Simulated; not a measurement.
# H₂ClO (doublet): wB97M-V, B2PLYP, RPA-PBE over a scan of the distance Cl1–H2 along a hydrogen transfer, cc-pVDZ, part 2 of 3

Gaussian basis; cc-pVDZ, all electrons in the functionals, frozen cores in the correlation of double hybrids and RPA. Earlier steps stand in the parts before.

### Step 10. wB97M-V, 1.884 Å

in.yaml

```yaml
crystal:
  periodic: [false, false, false]
  atoms:
    - {symbol: Cl, position_ang: [-1.970965, 0.234988, 0.000000]}
    - {symbol: H, position_ang: [-0.086965, 0.234988, 0.000000]}
    - {symbol: O, position_ang: [0.903035, 0.234988, 0.000000]}
    - {symbol: H, position_ang: [1.154894, -0.704963, 0.000000]}
basis:
  gaussian: {orbitals: cc-pVDZ}
magnetization: {spin_polarized: true, initial_magnetization: 1}
hamiltonian: {xc: {name: wB97M-V}}
output: {forces: true, orbitals: {seedname: orbitals}}
```

Launch:

```
dft run in.yaml --threads 1 --pin off --events-out ev --progress --plain --max-ram 2393MiB
```

Standard output:

```text
Functional definition: wB97M-V
  name "wB97M-V"
  cite "Mardirossian & Head-Gordon, J. Chem. Phys. 144, 214110 (2016) doi:10.1063/1.4952647"
  cite "Becke, J. Chem. Phys. 107, 8554 (1997) doi:10.1063/1.475007"
  cite "Vydrov & Van Voorhis, J. Chem. Phys. 133, 244103 (2010) doi:10.1063/1.3521275"
  # Of w^i u^j: cxij and so on, Table III.
  parameter omega = 0.3/bohr
  parameter cx = 0.15
  parameter cx01 = 1.007
  parameter cx10 = 0.259
  parameter css00 = 0.443
  parameter css04 = -1.437
  parameter css10 = -4.535
  parameter css20 = -3.390
  parameter css43 = 4.278
  parameter cos00 = 1.000
  parameter cos10 = 1.358
  parameter cos20 = 2.924
  parameter cos21 = -8.812
  parameter cos60 = -1.390
  parameter cos61 = 9.142
  parameter b = 6.0
  parameter c = 0.01
  gx(w, u) = 1 - cx + cx01*u + cx10*w
  gss(w, u) = css00 + css04*u^4 + css10*w + css20*w^2 + css43*w^4*u^3
  gos(w, u) = cos00 + cos10*w + (cos20 + cos21*u)*w^2 + (cos60 + cos61*u)*w^6
  exchange = spin_sum(e_x_unif_sr(omega)*gx(b97_w, b97_u_x)) + cx*exact_x_sr(omega) + exact_x_lr(omega)
  correlation = spin_sum(e_c_pw_mod_same_spin*gss(b97_w, b97_u_same))
      + integral(e_c_pw_mod_opposite_spin*gos(b97_w_opposite, b97_u_opposite)) + vv10(b, c)
410 factors; integrals over basis functions are off by at most 1.5e-3 eV
106 factors; integrals over basis functions are off by at most 3.4e-5 eV
mean field evaluation 1: about -14595.6409 eV, gradient 3.0e1 eV
mean field evaluation 2: about -14588.7680 eV, gradient 4.9e1 eV
mean field evaluation 4: about -14598.8157 eV, gradient 1.8e0 eV
mean field evaluation 8: about -14598.8783 eV, gradient 3.4e-1 eV
mean field evaluation 16: about -14598.8859 eV, gradient 1.3e-3 eV
mean field evaluation 32: about -14598.9394 eV, gradient 3.9e-2 eV
mean field evaluation 64: about -14598.6803 eV, gradient 2.0e0 eV
mean field -14598.94020068 eV, -536.5011568580 hartree, gradient 2.0e-8 eV, S^2 0.753144; 5 other end points of the search recorded, 0 dependent functions left out
the calculation of the forces begins
reference -14598.94022377 eV, -536.5011577063 hartree; 14, 13 occupied and 28, 29 virtual orbitals, 410 factors
Total energy: -14598.94022377 eV, -536.5011577063 hartree
Atom 0 at    -1.970965     0.234988     0.000000 Å, force    -0.423133    -0.086044    -0.000000 eV/Å
Atom 1 at    -0.086965     0.234988     0.000000 Å, force     0.872929     0.052904    -0.000000 eV/Å
Atom 2 at     0.903035     0.234988     0.000000 Å, force    -0.191391    -0.157330     0.000000 eV/Å
Atom 3 at     1.154894    -0.704963     0.000000 Å, force    -0.258404     0.190470     0.000000 eV/Å
Dipole moment:    -0.111696    -0.315044     0.000000 e Å
```

It took 35 s on 1 thread of Arm Neoverse V2, shared host.

From the report: ⟨S²⟩ of the determinant 0.753 (pure doublet: 0.75).

From 1.279 Å: -33.5 kJ/mol.

### Step 11. B2PLYP, 1.189 Å

in.yaml

```yaml
crystal:
  periodic: [false, false, false]
  atoms:
    - {symbol: Cl, position_ang: [-1.797215, 0.234988, 0.000000]}
    - {symbol: H, position_ang: [-0.608215, 0.234988, 0.000000]}
    - {symbol: O, position_ang: [1.076785, 0.234988, 0.000000]}
    - {symbol: H, position_ang: [1.328644, -0.704963, 0.000000]}
basis:
  gaussian: {orbitals: cc-pVDZ}
magnetization: {spin_polarized: true, initial_magnetization: 1}
hamiltonian: {xc: {name: B2PLYP}}
correlation: {electrons: outside_noble_gas}
```

Launched as before.

Standard output (excerpt; [...] marks lines left out):

```text
Functional definition: B2PLYP
  name "B2PLYP"
  cite "Grimme, J. Chem. Phys. 124, 034108 (2006) doi:10.1063/1.2148954"
  cite "Becke, Phys. Rev. A 38, 3098 (1988) doi:10.1103/PhysRevA.38.3098"
  cite "Lee, Yang & Parr, Phys. Rev. B 37, 785 (1988) doi:10.1103/PhysRevB.37.785"
[...]
411 factors; integrals over basis functions are off by at most 1.5e-3 eV
[...]
mean field -14591.47557952 eV, -536.2268370899 hartree, gradient 2.7e-6 eV, S^2 0.753078; 5 other end points of the search recorded, 0 dependent functions left out
6 core orbitals not correlated: weight in the atoms' cores, before any rotation towards them, 1.000 or more for the frozen orbitals, at most 0.000 for the correlated occupied ones
reference -14591.47567628 eV, -536.2268406459 hartree; 8, 7 occupied and 28, 29 virtual orbitals, 411 factors
second order -9.74645306 eV of doubles, -0.00000000 eV of singles
Total energy: -14594.10721861 eV, -536.3235480426 hartree
```

Wall time 5.5 s (1 thread of Arm Neoverse V2, shared host).

From the report: ⟨S²⟩ of the determinant 0.753 (pure doublet: 0.75).

### Step 12. B2PLYP, 1.279 Å

in.yaml

```yaml
crystal:
  periodic: [false, false, false]
  atoms:
    - {symbol: Cl, position_ang: [-1.819665, 0.234988, 0.000000]}
    - {symbol: H, position_ang: [-0.540865, 0.234988, 0.000000]}
    - {symbol: O, position_ang: [1.054335, 0.234988, 0.000000]}
    - {symbol: H, position_ang: [1.306194, -0.704963, 0.000000]}
basis:
  gaussian: {orbitals: cc-pVDZ}
magnetization: {spin_polarized: true, initial_magnetization: 1}
hamiltonian: {xc: {name: B2PLYP}}
correlation: {electrons: outside_noble_gas}
```

Launched as before.

Standard output (excerpt; [...] marks lines left out):

```text
Functional definition: B2PLYP
  name "B2PLYP"
  cite "Grimme, J. Chem. Phys. 124, 034108 (2006) doi:10.1063/1.2148954"
  cite "Becke, Phys. Rev. A 38, 3098 (1988) doi:10.1103/PhysRevA.38.3098"
  cite "Lee, Yang & Parr, Phys. Rev. B 37, 785 (1988) doi:10.1103/PhysRevB.37.785"
[...]
412 factors; integrals over basis functions are off by at most 1.5e-3 eV
[...]
mean field -14591.67616408 eV, -536.2342084366 hartree, gradient 3.1e-6 eV, S^2 0.753206; 5 other end points of the search recorded, 0 dependent functions left out
6 core orbitals not correlated: weight in the atoms' cores, before any rotation towards them, 1.000 or more for the frozen orbitals, at most 0.000 for the correlated occupied ones
reference -14591.67625990 eV, -536.2342119579 hartree; 8, 7 occupied and 28, 29 virtual orbitals, 412 factors
second order -9.82429241 eV of doubles, -0.00000000 eV of singles
Total energy: -14594.32881885 eV, -536.3316917015 hartree
```

Run time: 5.5 s. Hardware: 1 thread of Arm Neoverse V2, shared host.

From the report: ⟨S²⟩ of the determinant 0.753 (pure doublet: 0.75).

### Step 13. B2PLYP, 1.365 Å

in.yaml

```yaml
crystal:
  periodic: [false, false, false]
  atoms:
    - {symbol: Cl, position_ang: [-1.841215, 0.234988, 0.000000]}
    - {symbol: H, position_ang: [-0.476215, 0.234988, 0.000000]}
    - {symbol: O, position_ang: [1.032785, 0.234988, 0.000000]}
    - {symbol: H, position_ang: [1.284644, -0.704963, 0.000000]}
basis:
  gaussian: {orbitals: cc-pVDZ}
magnetization: {spin_polarized: true, initial_magnetization: 1}
hamiltonian: {xc: {name: B2PLYP}}
correlation: {electrons: outside_noble_gas}
```

Launched as before.

Standard output (excerpt; [...] marks lines left out):

```text
Functional definition: B2PLYP
  name "B2PLYP"
  cite "Grimme, J. Chem. Phys. 124, 034108 (2006) doi:10.1063/1.2148954"
  cite "Becke, Phys. Rev. A 38, 3098 (1988) doi:10.1103/PhysRevA.38.3098"
  cite "Lee, Yang & Parr, Phys. Rev. B 37, 785 (1988) doi:10.1103/PhysRevB.37.785"
[...]
410 factors; integrals over basis functions are off by at most 1.5e-3 eV
[...]
mean field -14591.62040947 eV, -536.2321594925 hartree, gradient 1.7e-6 eV, S^2 0.753376; 5 other end points of the search recorded, 0 dependent functions left out
6 core orbitals not correlated: weight in the atoms' cores, before any rotation towards them, 1.000 or more for the frozen orbitals, at most 0.000 for the correlated occupied ones
reference -14591.62050426 eV, -536.2321629758 hartree; 8, 7 occupied and 28, 29 virtual orbitals, 410 factors
second order -9.89992582 eV of doubles, -0.00000000 eV of singles
Total energy: -14594.29348423 eV, -536.3303931779 hartree
```

It took 4.9 s on 1 thread of Arm Neoverse V2, shared host.

From the report: ⟨S²⟩ of the determinant 0.753 (pure doublet: 0.75).

From 1.279 Å: +3.4 kJ/mol.

### Step 14. B2PLYP, 1.452 Å

in.yaml

```yaml
crystal:
  periodic: [false, false, false]
  atoms:
    - {symbol: Cl, position_ang: [-1.862965, 0.234988, 0.000000]}
    - {symbol: H, position_ang: [-0.410965, 0.234988, 0.000000]}
    - {symbol: O, position_ang: [1.011035, 0.234988, 0.000000]}
    - {symbol: H, position_ang: [1.262894, -0.704963, 0.000000]}
basis:
  gaussian: {orbitals: cc-pVDZ}
magnetization: {spin_polarized: true, initial_magnetization: 1}
hamiltonian: {xc: {name: B2PLYP}}
correlation: {electrons: outside_noble_gas}
```

Launched as before.

Standard output (excerpt; [...] marks lines left out):

```text
Functional definition: B2PLYP
  name "B2PLYP"
  cite "Grimme, J. Chem. Phys. 124, 034108 (2006) doi:10.1063/1.2148954"
  cite "Becke, Phys. Rev. A 38, 3098 (1988) doi:10.1103/PhysRevA.38.3098"
  cite "Lee, Yang & Parr, Phys. Rev. B 37, 785 (1988) doi:10.1103/PhysRevB.37.785"
[...]
410 factors; integrals over basis functions are off by at most 1.5e-3 eV
[...]
mean field -14591.42926025 eV, -536.2251348881 hartree, gradient 3.7e-6 eV, S^2 0.753591; 5 other end points of the search recorded, 0 dependent functions left out
6 core orbitals not correlated: weight in the atoms' cores, before any rotation towards them, 1.000 or more for the frozen orbitals, at most 0.000 for the correlated occupied ones
reference -14591.42935405 eV, -536.2251383352 hartree; 8, 7 occupied and 28, 29 virtual orbitals, 410 factors
second order -9.97230178 eV of doubles, -0.00000000 eV of singles
Total energy: -14594.12187553 eV, -536.3240866746 hartree
```

It took 5 s on 1 thread of Arm Neoverse V2, shared host.

From the report: ⟨S²⟩ of the determinant 0.754 (pure doublet: 0.75).

From 1.279 Å: +20.0 kJ/mol.

### Step 15. B2PLYP, 1.538 Å

in.yaml

```yaml
crystal:
  periodic: [false, false, false]
  atoms:
    - {symbol: Cl, position_ang: [-1.884465, 0.234988, 0.000000]}
    - {symbol: H, position_ang: [-0.346465, 0.234988, 0.000000]}
    - {symbol: O, position_ang: [0.989535, 0.234988, 0.000000]}
    - {symbol: H, position_ang: [1.241394, -0.704963, 0.000000]}
basis:
  gaussian: {orbitals: cc-pVDZ}
magnetization: {spin_polarized: true, initial_magnetization: 1}
hamiltonian: {xc: {name: B2PLYP}}
correlation: {electrons: outside_noble_gas}
```

Launched as before.

Standard output (excerpt; [...] marks lines left out):

```text
Functional definition: B2PLYP
  name "B2PLYP"
  cite "Grimme, J. Chem. Phys. 124, 034108 (2006) doi:10.1063/1.2148954"
  cite "Becke, Phys. Rev. A 38, 3098 (1988) doi:10.1103/PhysRevA.38.3098"
  cite "Lee, Yang & Parr, Phys. Rev. B 37, 785 (1988) doi:10.1103/PhysRevB.37.785"
[...]
410 factors; integrals over basis functions are off by at most 1.5e-3 eV
[...]
mean field -14591.18016378 eV, -536.2159807619 hartree, gradient 1.8e-6 eV, S^2 0.753833; 4 other end points of the search recorded, 0 dependent functions left out
6 core orbitals not correlated: weight in the atoms' cores, before any rotation towards them, 1.000 or more for the frozen orbitals, at most 0.000 for the correlated occupied ones
reference -14591.18025689 eV, -536.2159841837 hartree; 8, 7 occupied and 28, 29 virtual orbitals, 410 factors
second order -10.04436669 eV of doubles, -0.00000000 eV of singles
Total energy: -14593.89223590 eV, -536.3156475739 hartree
```

It took 5.5 s on 1 thread of Arm Neoverse V2, shared host.

From the report: ⟨S²⟩ of the determinant 0.754 (pure doublet: 0.75).

From 1.279 Å: +42.1 kJ/mol.

### Step 16. B2PLYP, 1.625 Å

in.yaml

```yaml
crystal:
  periodic: [false, false, false]
  atoms:
    - {symbol: Cl, position_ang: [-1.906215, 0.234988, 0.000000]}
    - {symbol: H, position_ang: [-0.281215, 0.234988, 0.000000]}
    - {symbol: O, position_ang: [0.967785, 0.234988, 0.000000]}
    - {symbol: H, position_ang: [1.219644, -0.704963, 0.000000]}
basis:
  gaussian: {orbitals: cc-pVDZ}
magnetization: {spin_polarized: true, initial_magnetization: 1}
hamiltonian: {xc: {name: B2PLYP}}
correlation: {electrons: outside_noble_gas}
```

Same command.

Standard output (excerpt; [...] marks lines left out):

```text
Functional definition: B2PLYP
  name "B2PLYP"
  cite "Grimme, J. Chem. Phys. 124, 034108 (2006) doi:10.1063/1.2148954"
  cite "Becke, Phys. Rev. A 38, 3098 (1988) doi:10.1103/PhysRevA.38.3098"
  cite "Lee, Yang & Parr, Phys. Rev. B 37, 785 (1988) doi:10.1103/PhysRevB.37.785"
[...]
413 factors; integrals over basis functions are off by at most 1.7e-3 eV
[...]
mean field -14591.14936312 eV, -536.2148488582 hartree, gradient 4.7e-6 eV, S^2 0.785914; 9 other end points of the search recorded, 0 dependent functions left out
6 core orbitals not correlated: weight in the atoms' cores, before any rotation towards them, 1.000 or more for the frozen orbitals, at most 0.000 for the correlated occupied ones
reference -14591.14945981 eV, -536.2148524117 hartree; 8, 7 occupied and 28, 29 virtual orbitals, 413 factors
second order -10.77652754 eV of doubles, -0.00000000 eV of singles
Total energy: -14594.05912225 eV, -536.3217805339 hartree
```

Wall time 6 s (1 thread of Arm Neoverse V2, shared host).

From the report: ⟨S²⟩ of the determinant 0.786 (pure doublet: 0.75).

From 1.279 Å: +26.0 kJ/mol.

### Step 17. B2PLYP, 1.711 Å

in.yaml

```yaml
crystal:
  periodic: [false, false, false]
  atoms:
    - {symbol: Cl, position_ang: [-1.927715, 0.234988, 0.000000]}
    - {symbol: H, position_ang: [-0.216715, 0.234988, 0.000000]}
    - {symbol: O, position_ang: [0.946285, 0.234988, 0.000000]}
    - {symbol: H, position_ang: [1.198144, -0.704963, 0.000000]}
basis:
  gaussian: {orbitals: cc-pVDZ}
magnetization: {spin_polarized: true, initial_magnetization: 1}
hamiltonian: {xc: {name: B2PLYP}}
correlation: {electrons: outside_noble_gas}
```

The command is unchanged.

Standard output (excerpt; [...] marks lines left out):

```text
Functional definition: B2PLYP
  name "B2PLYP"
  cite "Grimme, J. Chem. Phys. 124, 034108 (2006) doi:10.1063/1.2148954"
  cite "Becke, Phys. Rev. A 38, 3098 (1988) doi:10.1103/PhysRevA.38.3098"
  cite "Lee, Yang & Parr, Phys. Rev. B 37, 785 (1988) doi:10.1103/PhysRevB.37.785"
[...]
414 factors; integrals over basis functions are off by at most 1.4e-3 eV
[...]
mean field -14591.32232103 eV, -536.2212049443 hartree, gradient 2.5e-6 eV, S^2 0.776655; 9 other end points of the search recorded, 0 dependent functions left out
6 core orbitals not correlated: weight in the atoms' cores, before any rotation towards them, 1.000 or more for the frozen orbitals, at most 0.000 for the correlated occupied ones
reference -14591.32241852 eV, -536.2212085272 hartree; 8, 7 occupied and 28, 29 virtual orbitals, 414 factors
second order -10.88182837 eV of doubles, -0.00000000 eV of singles
Total energy: -14594.26051219 eV, -536.3291814777 hartree
```

Run time: 5.5 s. Hardware: 1 thread of Arm Neoverse V2, shared host.

From the report: ⟨S²⟩ of the determinant 0.777 (pure doublet: 0.75).

From 1.279 Å: +6.6 kJ/mol.

### Step 18. B2PLYP, 1.798 Å

in.yaml

```yaml
crystal:
  periodic: [false, false, false]
  atoms:
    - {symbol: Cl, position_ang: [-1.949465, 0.234988, 0.000000]}
    - {symbol: H, position_ang: [-0.151465, 0.234988, 0.000000]}
    - {symbol: O, position_ang: [0.924535, 0.234988, 0.000000]}
    - {symbol: H, position_ang: [1.176394, -0.704963, 0.000000]}
basis:
  gaussian: {orbitals: cc-pVDZ}
magnetization: {spin_polarized: true, initial_magnetization: 1}
hamiltonian: {xc: {name: B2PLYP}}
correlation: {electrons: outside_noble_gas}
```

Same command.

Standard output (excerpt; [...] marks lines left out):

```text
Functional definition: B2PLYP
  name "B2PLYP"
  cite "Grimme, J. Chem. Phys. 124, 034108 (2006) doi:10.1063/1.2148954"
  cite "Becke, Phys. Rev. A 38, 3098 (1988) doi:10.1103/PhysRevA.38.3098"
  cite "Lee, Yang & Parr, Phys. Rev. B 37, 785 (1988) doi:10.1103/PhysRevB.37.785"
[...]
411 factors; integrals over basis functions are off by at most 1.8e-3 eV
[...]
mean field -14591.61743802 eV, -536.2320502937 hartree, gradient 1.3e-6 eV, S^2 0.762931; 8 other end points of the search recorded, 0 dependent functions left out
6 core orbitals not correlated: weight in the atoms' cores, before any rotation towards them, 1.000 or more for the frozen orbitals, at most 0.000 for the correlated occupied ones
reference -14591.61753637 eV, -536.2320539078 hartree; 8, 7 occupied and 28, 29 virtual orbitals, 411 factors
second order -10.75991503 eV of doubles, -0.00000000 eV of singles
Total energy: -14594.52271342 eV, -536.3388171956 hartree
```

Run time: 7 s. Hardware: 1 thread of Arm Neoverse V2, shared host.

From the report: ⟨S²⟩ of the determinant 0.763 (pure doublet: 0.75).

From 1.279 Å: -18.7 kJ/mol.

(Continued in part 3 of 3.)
